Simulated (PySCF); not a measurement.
# CF3NH2: NMR shifts and spin-spin couplings

Aim: predict the NMR shifts and spin-spin couplings of CF3NH2 (`NC(F)(F)F`).

Computed with PySCF 2.14.0, with density-fitted response routines of our own, on a single molecule in the gas phase. Atoms are numbered from 0 throughout.

**The experiment to reproduce.**

From G. Saielli, R. Bini, A. Bagno, Computational 19F NMR. 2. Organic compounds, RSC Adv. 2014, ESI (exp. from Berger-Braun-Kalinowski 1994 and Everett 1995): 19F shift of F2, F3, F4 against CFCl3 (phase not stated) -48.9 ppm.

How close the calculation comes is told below.

## 1. Starting geometry

7 atoms, charge 0, multiplicity 1; geometry from: GFN2-xTB.

Bonds of the start (Å): N0–C1 1.38, C1–F2 1.33, C1–F3 1.33, C1–F4 1.37, N0–H5 1.01, N0–H6 1.01.

## 2. Nuclear shieldings: PBE0/pcSseg-1

The job: settings as JSON, then the geometry in Å.

```
{"job": {"kind": "nmr", "xc": "PBE0", "basis": "pcSseg-1"}, "charge": 0, "multiplicity": 1}
N      0.861500    -0.142603    -0.246238
C     -0.480021     0.119586    -0.043214
F     -1.251633    -0.671501    -0.791720
F     -0.780727     1.386234    -0.337699
F     -0.922023    -0.062477     1.240640
H      1.104790    -1.111726    -0.102647
H      1.471447     0.487391     0.253800
```

With the program's defaults for keys left out, this is: GIAO PBE0/pcSseg-1 NMR shielding, non-relativistic, gas phase.

The log of the run:

```text
coarse grid: 6648 points
cycle   1  E = -393.0086286575  dE =  8.178e-01  |g| = 9.089e-01  |ddm| = 2.179e+00
cycle   2  E = -392.8909202683  dE =  1.177e-01  |g| = 1.308e+00  |ddm| = 9.691e-01
cycle   3  E = -393.1460749627  dE = -2.552e-01  |g| = 5.728e-02  |ddm| = 5.699e-01
cycle   4  E = -393.1464057763  dE = -3.308e-04  |g| = 3.852e-02  |ddm| = 5.040e-02
cycle   5  E = -393.1466760484  dE = -2.703e-04  |g| = 4.545e-03  |ddm| = 2.258e-02
cycle   6  E = -393.1466796046  dE = -3.556e-06  |g| = 1.306e-03  |ddm| = 3.102e-03
final grid: 67760 points
cycle   7  E = -393.1920522098  dE = -3.207e-05  |g| = 6.922e-03  |ddm| = 1.475e-02
cycle   8  E = -393.1920444894  dE =  7.720e-06  |g| = 9.940e-03  |ddm| = 8.863e-03
cycle   9  E = -393.1920607463  dE = -1.626e-05  |g| = 4.444e-04  |ddm| = 4.918e-03
cycle  10  E = -393.1920607726  dE = -2.639e-08  |g| = 2.080e-04  |ddm| = 3.593e-04
cycle  11  E = -393.1920607789  dE = -6.305e-09  |g| = 5.701e-05  |ddm| = 1.262e-04
cycle  12  E = -393.1920607794  dE = -4.770e-10  |g| = 1.276e-05  |ddm| = 3.395e-05
converged SCF energy = -393.1920607794

GIAO shielding tensors (ppm)
atom      isotropic    diamagn.    paramagn.     s11        s22        s33       span
  0 N      202.341     319.855    -117.514    172.521    180.342    254.159     81.638
  1 C       53.970     234.310    -180.339     40.587     56.378     64.946     24.360
  2 F      252.408     471.555    -219.147    172.424    235.612    349.189    176.765
  3 F      252.333     471.555    -219.222    172.273    235.595    349.132    176.859
  4 F      223.313     474.133    -250.820    134.182    183.899    351.857    217.674
  5 H       29.233      30.415      -1.182     23.481     25.951     38.267     14.786
  6 H       29.235      30.415      -1.180     23.484     25.949     38.271     14.787
```

It took 9.5 s on 1 thread, shared host.

Shifts follow as δ = σ(reference) − σ, with reference shieldings (ppm) from runs at the same level and on the same kind of geometry: 1H TMS 31.72, 13C TMS 186.9, 19F CFCl3 170.9, 15N NH3 267.7. The references are single molecules in the gas phase, so shifts against H2O, NH3, PH3, H3PO4 or CFCl3 are not on the usual liquid scales and can be off by tens of ppm. Atoms listed in one row are averaged.

```
     atoms                    environment  σ (ppm)  δ (ppm)  δ scaled to CDCl3  measured
        C1                     CF3 carbon     54.0    133.0              127.8         –
    H5, H6  hydrogen on an amine nitrogen    29.23     2.48                  –         –
        N0                 amine nitrogen    202.3     65.4                  –         –
F2, F3, F4        fluorine of a CF3 group    242.7    -71.7                  –     -48.9
```

The scaled column applies a straight-line fit of computed shieldings to shifts measured in CDCl3, and one for carbons that bear F (root-mean-square error 0.16 ppm for H, 1.9 ppm for C).

Measured data from: G. Saielli, R. Bini, A. Bagno, Computational 19F NMR. 2. Organic compounds, RSC Adv. 2014, ESI (exp. from Berger-Braun-Kalinowski 1994 and Everett 1995), against CFCl3.

Charges from the same density, by scheme (e):

```
     atoms  Mulliken    IAO  Hirshfeld  ESP fit
        N0     -0.45  -0.57      -0.23    -0.94
        C1      0.87   0.88       0.29     0.77
F2, F3, F4     -0.27  -0.29      -0.11    -0.22
```

Mayer bond orders: N0–C1 1.15, C1–F2 1.03, C1–F3 1.03, C1–F4 0.99.

## 3. Indirect couplings: B3LYP/pcJ-1

The job, as its differences from that of step 2:

```diff
@@ -1,2 +1,2 @@
-{"job": {"kind": "nmr", "xc": "PBE0", "basis": "pcSseg-1"}, "charge": 0, "multiplicity": 1}
+{"job": {"kind": "j", "xc": "B3LYP", "basis": "pcJ-1"}, "charge": 0, "multiplicity": 1}
 N      0.861500    -0.142603    -0.246238
```

Method: B3LYP/pcJ-1 indirect spin-spin coupling, non-relativistic, gas phase.

The log of the run:

```text
coarse grid: 6648 points
cycle   1  E = -393.4194159826  dE =  7.897e-01  |g| = 9.720e-01  |ddm| = 2.117e+00
cycle   2  E = -393.2445833873  dE =  1.748e-01  |g| = 1.503e+00  |ddm| = 1.051e+00
cycle   3  E = -393.5695097309  dE = -3.249e-01  |g| = 6.812e-02  |ddm| = 6.307e-01
cycle   4  E = -393.5698715249  dE = -3.618e-04  |g| = 5.232e-02  |ddm| = 6.297e-02
cycle   5  E = -393.5703557937  dE = -4.843e-04  |g| = 5.537e-03  |ddm| = 2.847e-02
cycle   6  E = -393.5703607526  dE = -4.959e-06  |g| = 1.798e-03  |ddm| = 3.888e-03
final grid: 67760 points
cycle   7  E = -393.6125284539  dE = -1.356e-04  |g| = 7.618e-03  |ddm| = 1.297e-02
cycle   8  E = -393.6125173074  dE =  1.115e-05  |g| = 1.149e-02  |ddm| = 8.998e-03
cycle   9  E = -393.6125367000  dE = -1.939e-05  |g| = 3.912e-04  |ddm| = 5.417e-03
cycle  10  E = -393.6125367071  dE = -7.118e-09  |g| = 3.089e-04  |ddm| = 3.229e-04
cycle  11  E = -393.6125367212  dE = -1.404e-08  |g| = 4.900e-05  |ddm| = 1.653e-04
cycle  12  E = -393.6125367215  dE = -3.444e-10  |g| = 1.242e-05  |ddm| = 3.040e-05
converged SCF energy = -393.6125367215

Indirect spin-spin couplings (Hz)
  i      j    bonds     total        FC       PSO       DSO        SD
  0 N    1 C    1    -20.606   -22.452     2.255    -0.163    -0.245
  0 N    2 F    2    -30.518   -34.227     3.908     0.032    -0.231
  0 N    3 F    2    -30.682   -34.380     3.895     0.032    -0.230
  0 N    4 F    2      5.261     3.958     3.513     0.066    -2.276
  0 N    5 H    1    -81.283   -78.178    -2.552    -0.363    -0.190
  0 N    6 H    1    -81.292   -78.187    -2.552    -0.363    -0.190
  1 C    2 F    1   -320.660  -293.869   -36.590     1.433     8.366
  1 C    3 F    1   -320.584  -293.776   -36.603     1.433     8.362
  1 C    4 F    1   -340.949  -320.269   -31.896     1.425     9.792
  1 C    5 H    2     -1.103    -0.559    -0.489    -0.036    -0.019
  1 C    6 H    2     -1.094    -0.551    -0.488    -0.036    -0.019
  2 F    3 F    2     67.583    43.398   -17.879    -0.528    42.593
  2 F    4 F    2     32.162    72.950   -83.777    -0.379    43.368
  2 F    5 H    3     -3.043    -2.500     0.249    -0.236    -0.556
  2 F    6 H    3     32.130    33.817     1.418    -3.016    -0.089
  3 F    4 F    2     32.175    73.236   -84.052    -0.379    43.370
  3 F    5 H    3     32.128    33.812     1.420    -3.016    -0.089
  3 F    6 H    3     -3.082    -2.553     0.266    -0.244    -0.551
  4 F    5 H    3     -3.777    -4.658     1.673    -0.657    -0.135
  4 F    6 H    3     -3.730    -4.609     1.670    -0.650    -0.141
  5 H    6 H    2     -5.649    -6.523     5.434    -4.743     0.183
```

Run time: 25 s. Hardware: 1 thread, shared host.

A choice of the couplings up to four bonds, sorted by the number of bonds, with means over like pairs; isotopes 13C, 19F, 1H, 15N:

```
 pair  bonds  J (Hz)  Fermi contact (Hz)
C1–F2      1  -327.4              -302.6
N0–H5      1   -81.3               -78.2
N0–C1      1   -20.6               -22.5
F2–F3      2    44.0                63.2
N0–F2      2   -18.6               -21.5
H5–H6      2    -5.6                -6.5
C1–H5      2    -1.1                -0.6
F2–H5      3     8.4                 8.9
```

Quadrupole couplings from the field gradients of the same density:

```
atom  isotope  eQq/h (MHz)     η
  N0      14N       -5.806  0.17
```

Joined with the shifts from before (PBE0/pcSseg-1, scaled to CDCl3 for protons on carbon, raw for the others), the couplings predict the line list below for 300 MHz. H–H couplings in it are scaled by factors fitted to measured ones, so they differ from the table.

1H NMR δ 2.48 (br s, 2H).

## 4. Outcome

```
                                                                 quantity                     value
                                   13C shifts against TMS (PBE0/pcSseg-1)                 133.0 ppm
   1H shifts against TMS (PBE0/pcSseg-1, means over atoms taken as alike)                  2.48 ppm
                                   15N shifts against NH3 (PBE0/pcSseg-1)                  65.4 ppm
19F shifts against CFCl3 (PBE0/pcSseg-1, means over atoms taken as alike)                 -71.7 ppm
                                 measured, and computed on the same scale     F2 δ -48.9, -71.7 ppm
                              largest coupling of the table (B3LYP/pcJ-1)  1J(C,F) C1–F2, -327.4 Hz
```

At PBE0/pcSseg-1: The largest span, 190 ppm, is at F2, F3, F4, where the paramagnetic term is -230 ppm. The one measured 19F shift is missed by -22.8 ppm (computed less measured, unscaled). Vibration, temperature and solvent are missing from the calculation, so part of the miss against the measured shifts is not the functional's. In the run at B3LYP/pcJ-1, the largest coupling of the table is C1–F2 (mean over like pairs), -327.4 Hz, of which the Fermi-contact term gives -302.6 Hz. Density functionals describe couplings to fluorine poorly, F–F couplings above all, so those rows are rough.
